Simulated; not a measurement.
Property card for Cd

Cd:
```
Cd
1.0
    2.99502     0.00000     0.00000
   -1.49751     2.59376     0.00000
    0.00000     0.00000     5.46841
Cd
2
Cartesian
  0.00000   1.72917   4.10131
  1.49751   0.86459   1.36710
```

Space group P6_3/mmc (No. 194), hcp (Mg type); conventional cell a = b = 2.995 Å, c = 5.468 Å, α = β = 90.00°, γ = 120.00°.

Method: PBE+D3(BJ) in a plane-wave PAW code. Geometry: relaxed at this level of theory. Other levels are named where they apply.

### Cell and energy

```yaml
volume_per_atom: 21.24 Å³
density: 8.79 g/cm³
```

### Electronic structure

```yaml
electronic_character: metallic (no gap)
Density of states at the Fermi level: 0.24 states/eV per atom (mean over ±0.08 eV)
```

Measured values beside these (the calculation is for a static lattice, so differences also hold thermal and zero-point effects unless the basis says static lattice):

```tsv
quantity	measured	PBE+D3(BJ)	basis and source
V (Å³/atom)	21.01	21.24	static lattice; 0 K; as given in K. Lejaeghere, V. Van Speybroeck, G. Van Oost et al., Critical reviews in solid state and materials sciences (2013), arXiv:1204.2733
```

The cell was relaxed with PBE+D3(BJ) under the symmetry of its start. The pairwise dispersion correction was not fitted to metals. Axis ratios of metals converge slowly with the k-mesh, so a and c are less sure than the volume. Scalar-relativistic: spin–orbit coupling is off unless named, which matters more the heavier the elements.

Potentials: the earlier of the program's two PAW sets.
